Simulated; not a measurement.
## Naphthalene C10H8: properties by level of theory

Reference values: equilibrium volume per atom 9.47 Å³/atom (measured, 10 K, not corrected to a static lattice, unit-cell volume / atoms in the cell; as tabulated in Loboda et al. (2018), arXiv:1809.09959).

```json
[
 {"level (code)": "PBE", "volume per atom (Å³/atom)": "13.03", "formation enthalpy (eV/atom)": "-0.021"},
 {"level (code)": "PBEsol", "volume per atom (Å³/atom)": "[?]", "formation enthalpy (eV/atom)": "-0.007"},
 {"level (code)": "r²SCAN", "volume per atom (Å³/atom)": "9.98", "formation enthalpy (eV/atom)": "-0.012"}
]
```

Q: Complete the blanks.

A: 
- PBEsol, volume per atom (Å³/atom): 10.52

Caveats: the cell comes from a level without a dispersion term, which matters for the spacing of layers, chains or molecules (PBE, PBEsol, r²SCAN). The formation enthalpies are static-lattice energies at 0 K against graphite and H2 gas, with no zero-point or thermal term, so their sign can differ from that of the measured enthalpy. The program's density-functional and Hartree–Fock values are scalar-relativistic unless marked +SOC, with PAW data made under PBE.
